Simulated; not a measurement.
**BSiH (singlet): r2SCANh, CAM-B3LYP over a scan of the distance Si1–B2, cc-pVDZ**

How well do these functionals follow the top wave-function level for BSiH (singlet) over a scan of the distance Si1–B2?

Computed with an electronic-structure code, Gaussian basis. Level: cc-pVDZ, all electrons in the functionals.

Plan: r2SCANh, CAM-B3LYP, at 1.613 Å; 1.821 Å; 2.039 Å; 2.260 Å; 2.468 Å; 2.857 Å; 3.283 Å; 3.682 Å; 4.531 Å; 5.519 Å; 6.788 Å.

18 further runs of the same task are left out: 2 for a mislabelled method, 13 that didn't finish, 3 set aside as unsound or not needed.

### 1 The geometry

The geometry derives from a PBE0/def2-TZVP stationary point (not a proven minimum). One bond is set to the value named and the two fragments are kept rigid.

3 atoms, charge 0, spin multiplicity 1.

Atoms are counted from 1 here; the program's logs count them from 0.

Bond lengths: Si1–H3 1.516 Å.

No dispersion term is added.

The geometry shown and the zero of energy belong to the point 3.682 Å. The yardstick, UCCSDT(Q), and other wave-function levels (R restricted, U unrestricted, valence and pair active spaces) come from earlier runs.

### 2 r2SCANh, 1.613 Å

Contents of in.yaml:

```yaml
crystal:
  periodic: [false, false, false]
  atoms:
    - {symbol: Si, position_ang: [0.000000, 0.000000, 0.032378]}
    - {symbol: B, position_ang: [0.000000, 0.000000, -1.580622]}
    - {symbol: H, position_ang: [0.000000, 0.000000, 1.548243]}
basis:
  gaussian: {orbitals: cc-pVDZ}
magnetization: {spin_polarized: true, initial_magnetization: 0}
hamiltonian: {xc: {name: r2SCANh}}
```

The run is started by

```sh
$ dft run in.yaml --threads 1 --pin off --events-out ev --progress --plain --max-ram 2393MiB
```

The program printed:

```text
Functional definition: r2SCANh
  name "r2SCANh"
  cite "Bursch, Neugebauer, Ehlert & Grimme, J. Chem. Phys. 156, 134105 (2022) doi:10.1063/5.0086040"
  cite "Furness, Kaplan, Ning, Perdew & Sun, J. Phys. Chem. Lett. 11, 8208 (2020) doi:10.1021/acs.jpclett.0c02405"
  cite "Furness, Kaplan, Ning, Perdew & Sun, J. Phys. Chem. Lett. 11, 9248 (2020) doi:10.1021/acs.jpclett.0c03077"
  parent r2scan
  parameter a = 0.1
  parameter k0 = 0.174
  parameter k1 = 0.065
  parameter a1 = 4.9479
  exchange = (1 - a)*r2scan_x(k0 = k0, k1 = k1, a1 = a1) + a*exact_x
  correlation = r2scan_c
360 factors; integrals over basis functions are off by at most 1.2e-3 eV
mean field evaluation 1: about -8558.3292 eV, gradient 1.5e1 eV
mean field evaluation 2: about -8556.1345 eV, gradient 2.1e1 eV
mean field evaluation 4: about -8560.1375 eV, gradient 1.4e0 eV
mean field evaluation 8: about -8560.1770 eV, gradient 3.7e-2 eV
mean field evaluation 16: about -8560.1770 eV, gradient 2.2e-4 eV
mean field evaluation 32: about -8561.6740 eV, gradient 2.4e-3 eV
mean field evaluation 64: about -8560.9057 eV, gradient 7.9e0 eV
mean field evaluation 96: about -8561.6740 eV, gradient 3.3e-3 eV
mean field evaluation 128: about -8559.6348 eV, gradient 2.0e0 eV
mean field -8561.67399636 eV, -314.6357160553 hartree, gradient 8.4e-6 eV, S^2 1.055233; 12 other end points of the search recorded, 0 dependent functions left out
reference -8561.67400469 eV, -314.6357163611 hartree; 10, 10 occupied and 27, 27 virtual orbitals, 360 factors
Total energy: -8561.67400469 eV, -314.6357163611 hartree
```

It took 13 s on 1 thread of Arm Neoverse V1, shared host.

From the report: ⟨S²⟩ of the determinant 1.055 (pure singlet: 0.00). The determinant is far from a pure spin state, so its energy mixes those of several spin states (harmless only where they are near-degenerate, as at dissociation).

### 3 r2SCANh, 1.821 Å

Contents of in.yaml:

```yaml
crystal:
  periodic: [false, false, false]
  atoms:
    - {symbol: Si, position_ang: [0.000000, 0.000000, 0.101712]}
    - {symbol: B, position_ang: [0.000000, 0.000000, -1.719288]}
    - {symbol: H, position_ang: [0.000000, 0.000000, 1.617577]}
basis:
  gaussian: {orbitals: cc-pVDZ}
magnetization: {spin_polarized: true, initial_magnetization: 0}
hamiltonian: {xc: {name: r2SCANh}}
```

Same command.

The program printed, cut to the lines that bear on the results:

```text
Functional definition: r2SCANh
  name "r2SCANh"
  cite "Bursch, Neugebauer, Ehlert & Grimme, J. Chem. Phys. 156, 134105 (2022) doi:10.1063/5.0086040"
  cite "Furness, Kaplan, Ning, Perdew & Sun, J. Phys. Chem. Lett. 11, 8208 (2020) doi:10.1021/acs.jpclett.0c02405"
  cite "Furness, Kaplan, Ning, Perdew & Sun, J. Phys. Chem. Lett. 11, 9248 (2020) doi:10.1021/acs.jpclett.0c03077"
  parent r2scan
[...]
360 factors; integrals over basis functions are off by at most 1.2e-3 eV
[...]
mean field -8562.22477246 eV, -314.6559567034 hartree, gradient 8.8e-6 eV, S^2 1.152155; 17 other end points of the search recorded, 0 dependent functions left out
reference -8562.22478099 eV, -314.6559570170 hartree; 10, 10 occupied and 27, 27 virtual orbitals, 360 factors
Total energy: -8562.22478099 eV, -314.6559570170 hartree
```

Wall time 24 s (1 thread of Arm Neoverse V1, shared host).

From the report: ⟨S²⟩ of the determinant 1.152 (pure singlet: 0.00). The determinant is far from a pure spin state, so its energy mixes those of several spin states (harmless only where they are near-degenerate, as at dissociation).

### 4 r2SCANh, 2.039 Å

Contents of in.yaml:

```yaml
crystal:
  periodic: [false, false, false]
  atoms:
    - {symbol: Si, position_ang: [0.000000, 0.000000, 0.174230]}
    - {symbol: B, position_ang: [0.000000, 0.000000, -1.864326]}
    - {symbol: H, position_ang: [0.000000, 0.000000, 1.690095]}
basis:
  gaussian: {orbitals: cc-pVDZ}
magnetization: {spin_polarized: true, initial_magnetization: 0}
hamiltonian: {xc: {name: r2SCANh}}
```

The command is unchanged.

The program printed, cut to the lines that bear on the results:

```text
Functional definition: r2SCANh
  name "r2SCANh"
  cite "Bursch, Neugebauer, Ehlert & Grimme, J. Chem. Phys. 156, 134105 (2022) doi:10.1063/5.0086040"
  cite "Furness, Kaplan, Ning, Perdew & Sun, J. Phys. Chem. Lett. 11, 8208 (2020) doi:10.1021/acs.jpclett.0c02405"
  cite "Furness, Kaplan, Ning, Perdew & Sun, J. Phys. Chem. Lett. 11, 9248 (2020) doi:10.1021/acs.jpclett.0c03077"
  parent r2scan
[...]
360 factors; integrals over basis functions are off by at most 1.3e-3 eV
[...]
mean field -8562.42912250 eV, -314.6634664288 hartree, gradient 6.0e-6 eV, S^2 1.012741; 10 other end points of the search recorded, 0 dependent functions left out
reference -8562.42913106 eV, -314.6634667435 hartree; 10, 10 occupied and 27, 27 virtual orbitals, 360 factors
Total energy: -8562.42913106 eV, -314.6634667435 hartree
```

Wall time 14 s (1 thread of Arm Neoverse V1, shared host).

From the report: ⟨S²⟩ of the determinant 1.013 (pure singlet: 0.00). The determinant is far from a pure spin state, so its energy mixes those of several spin states (harmless only where they are near-degenerate, as at dissociation).

### 5 r2SCANh, 2.260 Å

Contents of in.yaml:

```yaml
crystal:
  periodic: [false, false, false]
  atoms:
    - {symbol: Si, position_ang: [0.000000, 0.000000, 0.248045]}
    - {symbol: B, position_ang: [0.000000, 0.000000, -2.011955]}
    - {symbol: H, position_ang: [0.000000, 0.000000, 1.763910]}
basis:
  gaussian: {orbitals: cc-pVDZ}
magnetization: {spin_polarized: true, initial_magnetization: 0}
hamiltonian: {xc: {name: r2SCANh}}
```

Same command.

The program printed, cut to the lines that bear on the results:

```text
Functional definition: r2SCANh
  name "r2SCANh"
  cite "Bursch, Neugebauer, Ehlert & Grimme, J. Chem. Phys. 156, 134105 (2022) doi:10.1063/5.0086040"
  cite "Furness, Kaplan, Ning, Perdew & Sun, J. Phys. Chem. Lett. 11, 8208 (2020) doi:10.1021/acs.jpclett.0c02405"
  cite "Furness, Kaplan, Ning, Perdew & Sun, J. Phys. Chem. Lett. 11, 9248 (2020) doi:10.1021/acs.jpclett.0c03077"
  parent r2scan
[...]
360 factors; integrals over basis functions are off by at most 1.3e-3 eV
[...]
mean field -8562.19919937 eV, -314.6550169097 hartree, gradient 9.1e-6 eV, S^2 1.012391; 10 other end points of the search recorded, 0 dependent functions left out
reference -8562.19920805 eV, -314.6550172287 hartree; 10, 10 occupied and 27, 27 virtual orbitals, 360 factors
Total energy: -8562.19920805 eV, -314.6550172287 hartree
```

Run time: 10 s. Hardware: 1 thread of Arm Neoverse V1, shared host.

From the report: ⟨S²⟩ of the determinant 1.012 (pure singlet: 0.00). The determinant is far from a pure spin state, so its energy mixes those of several spin states (harmless only where they are near-degenerate, as at dissociation).

### 6 r2SCANh, 2.468 Å

Contents of in.yaml:

```yaml
crystal:
  periodic: [false, false, false]
  atoms:
    - {symbol: Si, position_ang: [0.000000, 0.000000, 0.317378]}
    - {symbol: B, position_ang: [0.000000, 0.000000, -2.150622]}
    - {symbol: H, position_ang: [0.000000, 0.000000, 1.833243]}
basis:
  gaussian: {orbitals: cc-pVDZ}
magnetization: {spin_polarized: true, initial_magnetization: 0}
hamiltonian: {xc: {name: r2SCANh}}
```

Same command.

The program printed, cut to the lines that bear on the results:

```text
Functional definition: r2SCANh
  name "r2SCANh"
  cite "Bursch, Neugebauer, Ehlert & Grimme, J. Chem. Phys. 156, 134105 (2022) doi:10.1063/5.0086040"
  cite "Furness, Kaplan, Ning, Perdew & Sun, J. Phys. Chem. Lett. 11, 8208 (2020) doi:10.1021/acs.jpclett.0c02405"
  cite "Furness, Kaplan, Ning, Perdew & Sun, J. Phys. Chem. Lett. 11, 9248 (2020) doi:10.1021/acs.jpclett.0c03077"
  parent r2scan
[...]
360 factors; integrals over basis functions are off by at most 1.4e-3 eV
[...]
mean field -8561.78102941 eV, -314.6396494470 hartree, gradient 1.7e-5 eV, S^2 1.012021; 10 other end points of the search recorded, 0 dependent functions left out
reference -8561.78103824 eV, -314.6396497717 hartree; 10, 10 occupied and 27, 27 virtual orbitals, 360 factors
Total energy: -8561.78103824 eV, -314.6396497717 hartree
```

It took 10 s on 1 thread of Arm Neoverse V1, shared host.

From the report: ⟨S²⟩ of the determinant 1.012 (pure singlet: 0.00). The determinant is far from a pure spin state, so its energy mixes those of several spin states (harmless only where they are near-degenerate, as at dissociation).

### 7 r2SCANh, 2.857 Å

Contents of in.yaml:

```yaml
crystal:
  periodic: [false, false, false]
  atoms:
    - {symbol: Si, position_ang: [0.000000, 0.000000, -0.447045]}
    - {symbol: B, position_ang: [0.000000, 0.000000, 2.409955]}
    - {symbol: H, position_ang: [0.000000, 0.000000, -1.962910]}
basis:
  gaussian: {orbitals: cc-pVDZ}
magnetization: {spin_polarized: true, initial_magnetization: 0}
hamiltonian: {xc: {name: r2SCANh}}
```

The command is unchanged.

The program printed, cut to the lines that bear on the results:

```text
Functional definition: r2SCANh
  name "r2SCANh"
  cite "Bursch, Neugebauer, Ehlert & Grimme, J. Chem. Phys. 156, 134105 (2022) doi:10.1063/5.0086040"
  cite "Furness, Kaplan, Ning, Perdew & Sun, J. Phys. Chem. Lett. 11, 8208 (2020) doi:10.1021/acs.jpclett.0c02405"
  cite "Furness, Kaplan, Ning, Perdew & Sun, J. Phys. Chem. Lett. 11, 9248 (2020) doi:10.1021/acs.jpclett.0c03077"
  parent r2scan
[...]
362 factors; integrals over basis functions are off by at most 1.4e-3 eV
[...]
mean field -8560.96506917 eV, -314.6096634613 hartree, gradient 1.9e-5 eV, S^2 1.017249; 14 other end points of the search recorded, 0 dependent functions left out
reference -8560.96507851 eV, -314.6096638047 hartree; 10, 10 occupied and 27, 27 virtual orbitals, 362 factors
Total energy: -8560.96507851 eV, -314.6096638047 hartree
```

Run time: 15 s. Hardware: 1 thread of Arm Neoverse V1, shared host.

From the report: ⟨S²⟩ of the determinant 1.017 (pure singlet: 0.00). The determinant is far from a pure spin state, so its energy mixes those of several spin states (harmless only where they are near-degenerate, as at dissociation).

### 8 r2SCANh, 3.283 Å

Contents of in.yaml:

```yaml
crystal:
  periodic: [false, false, false]
  atoms:
    - {symbol: Si, position_ang: [0.000000, 0.000000, 0.589045]}
    - {symbol: B, position_ang: [0.000000, 0.000000, -2.693955]}
    - {symbol: H, position_ang: [0.000000, 0.000000, 2.104910]}
basis:
  gaussian: {orbitals: cc-pVDZ}
magnetization: {spin_polarized: true, initial_magnetization: 0}
hamiltonian: {xc: {name: r2SCANh}}
```

The command is unchanged.

The program printed, cut to the lines that bear on the results:

```text
Functional definition: r2SCANh
  name "r2SCANh"
  cite "Bursch, Neugebauer, Ehlert & Grimme, J. Chem. Phys. 156, 134105 (2022) doi:10.1063/5.0086040"
  cite "Furness, Kaplan, Ning, Perdew & Sun, J. Phys. Chem. Lett. 11, 8208 (2020) doi:10.1021/acs.jpclett.0c02405"
  cite "Furness, Kaplan, Ning, Perdew & Sun, J. Phys. Chem. Lett. 11, 9248 (2020) doi:10.1021/acs.jpclett.0c03077"
  parent r2scan
[...]
362 factors; integrals over basis functions are off by at most 1.4e-3 eV
[...]
mean field -8560.52659756 eV, -314.5935499269 hartree, gradient 6.7e-6 eV, S^2 1.016604; 17 other end points of the search recorded, 0 dependent functions left out
reference -8560.52660753 eV, -314.5935502932 hartree; 10, 10 occupied and 27, 27 virtual orbitals, 362 factors
Total energy: -8560.52660753 eV, -314.5935502932 hartree
```

It took 19 s on 1 thread of Arm Neoverse V1, shared host.

From the report: ⟨S²⟩ of the determinant 1.017 (pure singlet: 0.00). The determinant is far from a pure spin state, so its energy mixes those of several spin states (harmless only where they are near-degenerate, as at dissociation).

### 9 r2SCANh, 3.682 Å

Contents of in.yaml:

```yaml
crystal:
  periodic: [false, false, false]
  atoms:
    - {symbol: Si, position_ang: [0.000000, 0.000000, 0.722045]}
    - {symbol: B, position_ang: [0.000000, 0.000000, -2.959955]}
    - {symbol: H, position_ang: [0.000000, 0.000000, 2.237910]}
basis:
  gaussian: {orbitals: cc-pVDZ}
magnetization: {spin_polarized: true, initial_magnetization: 0}
hamiltonian: {xc: {name: r2SCANh}}
```

Same command.

The program printed, cut to the lines that bear on the results:

```text
Functional definition: r2SCANh
  name "r2SCANh"
  cite "Bursch, Neugebauer, Ehlert & Grimme, J. Chem. Phys. 156, 134105 (2022) doi:10.1063/5.0086040"
  cite "Furness, Kaplan, Ning, Perdew & Sun, J. Phys. Chem. Lett. 11, 8208 (2020) doi:10.1021/acs.jpclett.0c02405"
  cite "Furness, Kaplan, Ning, Perdew & Sun, J. Phys. Chem. Lett. 11, 9248 (2020) doi:10.1021/acs.jpclett.0c03077"
  parent r2scan
[...]
362 factors; integrals over basis functions are off by at most 1.4e-3 eV
[...]
mean field -8560.38290489 eV, -314.5882693187 hartree, gradient 1.4e-6 eV, S^2 1.015037; 16 other end points of the search recorded, 0 dependent functions left out
reference -8560.38291522 eV, -314.5882696985 hartree; 10, 10 occupied and 27, 27 virtual orbitals, 362 factors
Total energy: -8560.38291522 eV, -314.5882696985 hartree
```

Wall time 22 s (1 thread of Arm Neoverse V1, shared host).

From the report: ⟨S²⟩ of the determinant 1.015 (pure singlet: 0.00). The determinant is far from a pure spin state, so its energy mixes those of several spin states (harmless only where they are near-degenerate, as at dissociation).

### 10 r2SCANh, 4.531 Å

Contents of in.yaml:

```yaml
crystal:
  periodic: [false, false, false]
  atoms:
    - {symbol: Si, position_ang: [0.000000, 0.000000, 1.005045]}
    - {symbol: B, position_ang: [0.000000, 0.000000, -3.525955]}
    - {symbol: H, position_ang: [0.000000, 0.000000, 2.520910]}
basis:
  gaussian: {orbitals: cc-pVDZ}
magnetization: {spin_polarized: true, initial_magnetization: 0}
hamiltonian: {xc: {name: r2SCANh}}
```

Launched as before.

The program printed, cut to the lines that bear on the results:

```text
Functional definition: r2SCANh
  name "r2SCANh"
  cite "Bursch, Neugebauer, Ehlert & Grimme, J. Chem. Phys. 156, 134105 (2022) doi:10.1063/5.0086040"
  cite "Furness, Kaplan, Ning, Perdew & Sun, J. Phys. Chem. Lett. 11, 8208 (2020) doi:10.1021/acs.jpclett.0c02405"
  cite "Furness, Kaplan, Ning, Perdew & Sun, J. Phys. Chem. Lett. 11, 9248 (2020) doi:10.1021/acs.jpclett.0c03077"
  parent r2scan
[...]
362 factors; integrals over basis functions are off by at most 1.4e-3 eV
[...]
mean field -8560.29404332 eV, -314.5850037163 hartree, gradient 2.5e-6 eV, S^2 1.014101; 16 other end points of the search recorded, 0 dependent functions left out
reference -8560.29405457 eV, -314.5850041296 hartree; 10, 10 occupied and 27, 27 virtual orbitals, 362 factors
Total energy: -8560.29405457 eV, -314.5850041296 hartree
```

Run time: 26 s. Hardware: 1 thread of Arm Neoverse V1, shared host.

From the report: ⟨S²⟩ of the determinant 1.014 (pure singlet: 0.00). The determinant is far from a pure spin state, so its energy mixes those of several spin states (harmless only where they are near-degenerate, as at dissociation).

From 3.682 Å: +88.9 meV.

### 11 r2SCANh, 5.519 Å

Contents of in.yaml:

```yaml
crystal:
  periodic: [false, false, false]
  atoms:
    - {symbol: Si, position_ang: [0.000000, 0.000000, 1.334378]}
    - {symbol: B, position_ang: [0.000000, 0.000000, -4.184622]}
    - {symbol: H, position_ang: [0.000000, 0.000000, 2.850243]}
basis:
  gaussian: {orbitals: cc-pVDZ}
magnetization: {spin_polarized: true, initial_magnetization: 0}
hamiltonian: {xc: {name: r2SCANh}}
```

Launched as before.

The program printed, cut to the lines that bear on the results:

```text
Functional definition: r2SCANh
  name "r2SCANh"
  cite "Bursch, Neugebauer, Ehlert & Grimme, J. Chem. Phys. 156, 134105 (2022) doi:10.1063/5.0086040"
  cite "Furness, Kaplan, Ning, Perdew & Sun, J. Phys. Chem. Lett. 11, 8208 (2020) doi:10.1021/acs.jpclett.0c02405"
  cite "Furness, Kaplan, Ning, Perdew & Sun, J. Phys. Chem. Lett. 11, 9248 (2020) doi:10.1021/acs.jpclett.0c03077"
  parent r2scan
[...]
362 factors; integrals over basis functions are off by at most 1.4e-3 eV
[...]
mean field -8560.27567481 eV, -314.5843286860 hartree, gradient 3.1e-6 eV, S^2 1.013864; 16 other end points of the search recorded, 0 dependent functions left out
reference -8560.27568691 eV, -314.5843291307 hartree; 10, 10 occupied and 27, 27 virtual orbitals, 362 factors
Total energy: -8560.27568691 eV, -314.5843291307 hartree
```

Wall time 27 s (1 thread of Arm Neoverse V1, shared host).

From the report: ⟨S²⟩ of the determinant 1.014 (pure singlet: 0.00). The determinant is far from a pure spin state, so its energy mixes those of several spin states (harmless only where they are near-degenerate, as at dissociation).

From 3.682 Å: +107.2 meV.

### 12 r2SCANh, 6.788 Å

Contents of in.yaml:

```yaml
crystal:
  periodic: [false, false, false]
  atoms:
    - {symbol: Si, position_ang: [0.000000, 0.000000, -1.757378]}
    - {symbol: B, position_ang: [0.000000, 0.000000, 5.030622]}
    - {symbol: H, position_ang: [0.000000, 0.000000, -3.273243]}
basis:
  gaussian: {orbitals: cc-pVDZ}
magnetization: {spin_polarized: true, initial_magnetization: 0}
hamiltonian: {xc: {name: r2SCANh}}
```

The command is unchanged.

The program printed, cut to the lines that bear on the results:

```text
Functional definition: r2SCANh
  name "r2SCANh"
  cite "Bursch, Neugebauer, Ehlert & Grimme, J. Chem. Phys. 156, 134105 (2022) doi:10.1063/5.0086040"
  cite "Furness, Kaplan, Ning, Perdew & Sun, J. Phys. Chem. Lett. 11, 8208 (2020) doi:10.1021/acs.jpclett.0c02405"
  cite "Furness, Kaplan, Ning, Perdew & Sun, J. Phys. Chem. Lett. 11, 9248 (2020) doi:10.1021/acs.jpclett.0c03077"
  parent r2scan
[...]
362 factors; integrals over basis functions are off by at most 1.4e-3 eV
[...]
mean field -8560.27182864 eV, -314.5841873418 hartree, gradient 2.1e-6 eV, S^2 1.013836; 14 other end points of the search recorded, 0 dependent functions left out
reference -8560.27184186 eV, -314.5841878276 hartree; 10, 10 occupied and 27, 27 virtual orbitals, 362 factors
Total energy: -8560.27184186 eV, -314.5841878276 hartree
```

Run time: 24 s. Hardware: 1 thread of Arm Neoverse V1, shared host.

From the report: ⟨S²⟩ of the determinant 1.014 (pure singlet: 0.00). The determinant is far from a pure spin state, so its energy mixes those of several spin states (harmless only where they are near-degenerate, as at dissociation).

From 3.682 Å: +111.1 meV.

### 13 CAM-B3LYP, 1.613 Å

Contents of in.yaml:

```yaml
crystal:
  periodic: [false, false, false]
  atoms:
    - {symbol: Si, position_ang: [0.000000, 0.000000, 0.032378]}
    - {symbol: B, position_ang: [0.000000, 0.000000, -1.580622]}
    - {symbol: H, position_ang: [0.000000, 0.000000, 1.548243]}
basis:
  gaussian: {orbitals: cc-pVDZ}
magnetization: {spin_polarized: true, initial_magnetization: 0}
hamiltonian: {xc: {name: CAM-B3LYP}}
```

The command is unchanged.

The program printed, cut to the lines that bear on the results:

```text
Functional definition: CAM-B3LYP
  name "CAM-B3LYP"
  cite "Yanai, Tew & Handy, Chem. Phys. Lett. 393, 51 (2004) doi:10.1016/j.cplett.2004.06.011"
  cite "Iikura, Tsuneda, Yanai & Hirao, J. Chem. Phys. 115, 3540 (2001) doi:10.1063/1.1383587"
  cite "Becke, Phys. Rev. A 38, 3098 (1988) doi:10.1103/PhysRevA.38.3098"
  cite "Lee, Yang & Parr, Phys. Rev. B 37, 785 (1988) doi:10.1103/PhysRevB.37.785"
  cite "Vosko, Wilk & Nusair, Can. J. Phys. 58, 1200 (1980) doi:10.1139/p80-159"
[...]
  # Exact exchange under (alpha + beta erf(omega r))/r, Becke's under what is left of 1/r.
[...]
360 factors; integrals over basis functions are off by at most 1.2e-3 eV
133 factors; integrals over basis functions are off by at most 1.5e-5 eV
[...]
mean field -8562.25085646 eV, -314.6569152727 hartree, gradient 6.1e-6 eV, S^2 1.023598; 8 other end points of the search recorded, 0 dependent functions left out
reference -8562.25094379 eV, -314.6569184821 hartree; 10, 10 occupied and 27, 27 virtual orbitals, 360 factors
Total energy: -8562.25094379 eV, -314.6569184821 hartree
```

Wall time 4.3 s (1 thread of Arm Neoverse V1, shared host).

From the report: ⟨S²⟩ of the determinant 1.024 (pure singlet: 0.00). The determinant is far from a pure spin state, so its energy mixes those of several spin states (harmless only where they are near-degenerate, as at dissociation).

(Part 1 of 2 ends here.)
